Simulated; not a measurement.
**AlSiH₄+ (triplet): correlated methods under varied settings**

What do other methods and options give for AlSiH₄+ (triplet) at this geometry, and how long do they take?

Program: an electronic-structure code, Gaussian basis. Level of theory: the settings change from run to run. These are calculated values, not measurements.

15 further runs of the same task are left out: 4 that didn't finish, 11 set aside as unsound or not needed. Runs told in other sessions of the task aren't counted.

### Step 1. What is computed

The geometry is a PBE0/def2-TZVP stationary point (not a proven minimum) of the parent state, kept for this charge and spin.

6 atoms, charge 1, spin multiplicity 3.

Atoms are counted from 1 here; the program's logs count them from 0.

Bond lengths: Si1–Al2 2.477 Å, Si1–H3 1.492 Å, Si1–H4 1.492 Å, Si1–H5 1.492 Å, Al2–H6 1.605 Å. Angles: Al2–Si1–H3 115.7°, Al2–Si1–H4 109.2°, Al2–Si1–H5 109.2°, H3–Si1–H4 107.7°, H3–Si1–H5 107.7°, H4–Si1–H5 107.0°, Si1–Al2–H6 120.9°.

### Step 2. BCCD(T)/STO-3G

Contents of in.yaml:

```yaml
crystal:
  periodic: [false, false, false]
  atoms:
    - {symbol: Si, position_ang: [0.000000, 0.049312, 1.158451]}
    - {symbol: Al, position_ang: [0.000000, -0.101211, -1.313837]}
    - {symbol: H, position_ang: [0.000000, 1.430438, 1.723316]}
    - {symbol: H, position_ang: [1.198904, -0.658842, 1.694066]}
    - {symbol: H, position_ang: [-1.198904, -0.658842, 1.694066]}
    - {symbol: H, position_ang: [0.000000, 1.222494, -2.220719]}
basis:
  gaussian: {orbitals: STO-3G}
total_charge: 1
magnetization: {spin_polarized: false, initial_magnetization: 2}
hamiltonian: {xc: {name: r2SCAN}}
correlation: {method: bccd_t, electrons: all}
```

Run with:

```sh
$ dft run in.yaml --threads 1 --pin off --events-out ev --progress --plain --max-ram 2393MiB
```

The program printed, shortened:

```text
Functional definition: r2SCAN
  name "r2SCAN"
  cite "Furness, Kaplan, Ning, Perdew & Sun, J. Phys. Chem. Lett. 11, 8208 (2020) doi:10.1021/acs.jpclett.0c02405"
  cite "Furness, Kaplan, Ning, Perdew & Sun, J. Phys. Chem. Lett. 11, 9248 (2020) doi:10.1021/acs.jpclett.0c03077"
  parent r2scan
[...]
235 factors; integrals over basis functions are off by at most 1.1e-4 eV
[...]
mean field -14357.61773767 eV, -527.6327199164 hartree, gradient 4.8e-6 eV, S^2 2.000000; 0 other end points of the search recorded, 0 dependent functions left out
reference -14330.06429638 eV, -526.6201496255 hartree; 16, 14 occupied and 6, 8 virtual orbitals, 235 factors
second order -2.05414220 eV of doubles, -0.35581306 eV of singles
cycle   1  -2.97179832 eV  change   -5.6e-1 eV  update   7.3e-2
[...]
cycle  10  -3.30900449 eV  change   -1.4e-5 eV  update   1.4e-5
perturbative correction -0.03450562 eV, -0.0012680580 hartree
Total energy: -14333.40780648 eV, -526.7430213555 hartree
```

It took 1.7 s on 1 thread of INTEL XEON PLATINUM 8581C at 2.30GHz, shared host.

From the report: correlation -3.3435 eV; largest double amplitude 0.07.

### Step 3. BCCD/cc-pVDZ

Edit in.yaml of step 2 so:

```diff
@@ -10,6 +10,6 @@
 basis:
-  gaussian: {orbitals: STO-3G}
+  gaussian: {orbitals: cc-pVDZ}
 total_charge: 1
 magnetization: {spin_polarized: false, initial_magnetization: 2}
-hamiltonian: {xc: {name: r2SCAN}}
-correlation: {method: bccd_t, electrons: all}
+hamiltonian: {xc: {name: PBE}}
+correlation: {method: bccd, electrons: outside_noble_gas, diis_vectors: 1}
```

Same command.

The program printed, shortened:

```text
Functional definition: PBE
  name "PBE"
  cite "Perdew, Burke & Ernzerhof, Phys. Rev. Lett. 77, 3865 (1996) doi:10.1103/PhysRevLett.77.3865"
  parent pbe
[...]
535 factors; integrals over basis functions are off by at most 1.1e-3 eV
[...]
mean field -14520.10043106 eV, -533.6038487638 hartree, gradient 9.1e-6 eV, S^2 2.000000; 7 other end points of the search recorded, 0 dependent functions left out
10 core orbitals not correlated: weight in the atoms' cores, before any rotation towards them, 1.000 or more for the frozen orbitals, at most 0.000 for the correlated occupied ones
reference -14497.29677791 eV, -532.7658299674 hartree; 6, 4 occupied and 40, 42 virtual orbitals, 535 factors
second order -4.03353715 eV of doubles, -0.43620706 eV of singles
cycle   1  -5.14694992 eV  change   -6.8e-1 eV  update   7.0e-2
[...]
cycle  18  -5.41295447 eV  change   -1.3e-6 eV  update   9.3e-6
Total energy: -14502.70973238 eV, -532.9647523753 hartree
```

It took 6.5 s on 1 thread of INTEL XEON PLATINUM 8581C at 2.30GHz, shared host.

From the report: correlation -5.4130 eV; largest double amplitude 0.05.

### Step 4. BCCD/STO-3G

Edit in.yaml of step 3 so:

```diff
@@ -10,6 +10,8 @@
 basis:
-  gaussian: {orbitals: cc-pVDZ}
+  gaussian: {orbitals: STO-3G, fitting: {mean_field: def2-universal-jkfit}}
 total_charge: 1
-magnetization: {spin_polarized: false, initial_magnetization: 2}
-hamiltonian: {xc: {name: PBE}}
-correlation: {method: bccd, electrons: outside_noble_gas, diis_vectors: 1}
+magnetization: {spin_polarized: true, initial_magnetization: 2}
+hamiltonian: {xc: {name: r2SCAN}}
+correlation: {method: bccd, electrons: valence}
+accuracy: high
+output: {forces: true}
```

The command is unchanged.

The program printed, shortened:

```text
Functional definition: r2SCAN
  name "r2SCAN"
  cite "Furness, Kaplan, Ning, Perdew & Sun, J. Phys. Chem. Lett. 11, 8208 (2020) doi:10.1021/acs.jpclett.0c02405"
  cite "Furness, Kaplan, Ning, Perdew & Sun, J. Phys. Chem. Lett. 11, 9248 (2020) doi:10.1021/acs.jpclett.0c03077"
  parent r2scan
[...]
328 factors; integrals over basis functions are off by at most 7.5e-3 eV
[...]
mean field -14357.72096398 eV, -527.6365134135 hartree, gradient 3.5e-8 eV, S^2 2.011112; 0 other end points of the search recorded, 0 dependent functions left out
10 core orbitals not correlated: weight in the atoms' cores, before any rotation towards them, 0.999 or more for the frozen orbitals, at most 0.000 for the correlated occupied ones
reference -14330.28343798 eV, -526.6282029308 hartree; 6, 4 occupied and 6, 8 virtual orbitals, 328 factors
second order -1.66264207 eV of doubles, -0.14260066 eV of singles
cycle   1  -2.36663354 eV  change   -5.6e-1 eV  update   7.1e-2
[...]
cycle  25  -2.72270596 eV  change   4.5e-10 eV  update  8.6e-10
[...]
Total energy: -14333.00614395 eV, -526.7282605295 hartree
Atom 0 at     0.000000     0.049312     1.158451 Å, force    -0.000000     0.931646     3.328901 eV/Å
Atom 1 at     0.000000    -0.101211    -1.313837 Å, force    -0.000000    -1.442748    -1.520524 eV/Å
Atom 2 at     0.000000     1.430438     1.723316 Å, force    -0.000000    -0.639470    -0.693278 eV/Å
Atom 3 at     1.198904    -0.658842     1.694066 Å, force    -0.428862     0.269196    -0.920153 eV/Å
Atom 4 at    -1.198904    -0.658842     1.694066 Å, force     0.428862     0.269196    -0.920153 eV/Å
Atom 5 at     0.000000     1.222494    -2.220719 Å, force     0.000000     0.612179     0.725208 eV/Å
Dipole moment:     0.000000    -0.073684    -0.738085 e Å
```

Run time: 8 s. Hardware: 1 thread of INTEL XEON PLATINUM 8581C at 2.30GHz, shared host; peak memory 0.28 GiB.

From the report: ⟨S²⟩ of the determinant 2.011 (pure triplet: 2.00); correlation -2.7227 eV; largest double amplitude 0.07.

### Step 5. CCSDT(Q)/B on UHF/6-31G

Edit in.yaml of step 4 so:

```diff
@@ -10,8 +10,8 @@
 basis:
-  gaussian: {orbitals: STO-3G, fitting: {mean_field: def2-universal-jkfit}}
+  gaussian: {orbitals: 6-31G}
 total_charge: 1
 magnetization: {spin_polarized: true, initial_magnetization: 2}
-hamiltonian: {xc: {name: r2SCAN}}
-correlation: {method: bccd, electrons: valence}
+correlation: {method: ccsdt_q_b, electrons: outside_noble_gas}
 accuracy: high
+scf: {lower_state_search: off}
 output: {forces: true}
```

Launched as before.

The program printed, shortened:

```text
Functional definition: HF
  name "HF"
  cite "Fock, Z. Phys. 61, 126 (1930) doi:10.1007/BF01340294"
  parent pbe
[...]
802 factors; integrals over basis functions are off by at most 3.5e-9 eV
[...]
mean field -14495.58092874 eV, -532.7027736735 hartree, gradient 5.1e-8 eV, S^2 2.037663; 0 other end points of the search recorded, 0 dependent functions left out
10 core orbitals not correlated: weight in the atoms' cores, before any rotation towards them, 1.000 or more for the frozen orbitals, at most 0.000 for the correlated occupied ones
reference -14495.58092874 eV, -532.7027736735 hartree; 6, 4 occupied and 18, 20 virtual orbitals, 802 factors
second order -1.99343426 eV of doubles, -0.00000000 eV of singles
cycle   1  -2.54762506 eV  change   -5.5e-1 eV  update   7.5e-2
[...]
cycle  28  -2.96788527 eV  change   6.8e-10 eV  update   1.2e-9
perturbative correction -0.00153741 eV, -0.0000564989 hartree
[...]
Total energy: -14498.55035142 eV, -532.8118979443 hartree
Atom 0 at     0.000000     0.049312     1.158451 Å, force     0.000000     0.941002     3.168068 eV/Å
Atom 1 at     0.000000    -0.101211    -1.313837 Å, force    -0.000000    -2.030827    -1.810382 eV/Å
Atom 2 at     0.000000     1.430438     1.723316 Å, force     0.000000     0.488644    -0.237074 eV/Å
Atom 3 at     1.198904    -0.658842     1.694066 Å, force     0.602524    -0.339456    -0.525457 eV/Å
Atom 4 at    -1.198904    -0.658842     1.694066 Å, force    -0.602524    -0.339456    -0.525457 eV/Å
Atom 5 at     0.000000     1.222494    -2.220719 Å, force     0.000000     1.280093    -0.069697 eV/Å
Dipole moment:     0.000000     0.041281    -0.479814 e Å
Checks for a lower state left out: starts, cluster_reference, orbital_swaps, neighbouring_geometries, increment
```

Run time: 32 s. Hardware: 1 thread of INTEL XEON PLATINUM 8581C at 2.30GHz, shared host; peak memory 0.64 GiB.

From the report: ⟨S²⟩ of the determinant 2.038 (pure triplet: 2.00); correlation -2.9694 eV; T1 0.017; largest double amplitude 0.08.

### Step 6. The runs in one table

Where basis and cores are those of an earlier UCCSDT(Q)/cc-pVDZ run (-14503.0116 eV), and the records show the same count of frozen orbitals and kind of state, the miss against it is given; a blank cell means that this couldn't be shown.

```tsv
level	correlated	functions	energy (eV)	from UCCSDT(Q) (meV)	time
BCCD(T)/STO-3G (on r2SCAN orbitals)	all	22	-14333.4078		1.7 s
BCCD/cc-pVDZ (on PBE orbitals)	outside noble gas	56	-14502.7097	301.8	6.5 s
BCCD/STO-3G (on r2SCAN orbitals)	valence	22	-14333.0061		8 s
CCSDT(Q)/B on UHF/6-31G	outside noble gas	34	-14498.5504		32 s
```

### Step 7. Outcome

| quantity | value |
| --- | --- |
| runs | 4 |
| quickest | BCCD(T)/STO-3G (on r2SCAN orbitals), 1.7 s |
| slowest | CCSDT(Q)/B on UHF/6-31G, 32 s |

What this shows: Total energies in different bases, with other cores or another treatment of relativity can't be set against each other. CCSDT(Q)/B on UHF/6-31G took 19 times as long as BCCD(T)/STO-3G (on r2SCAN orbitals); the jobs differ in more than the method. Cores frozen from Kohn-Sham orbitals shift the total energy.

Hardware used for the timed runs behind this: one thread of Intel Xeon Platinum 8581C. The machines were shared with other jobs. The program was a development build.
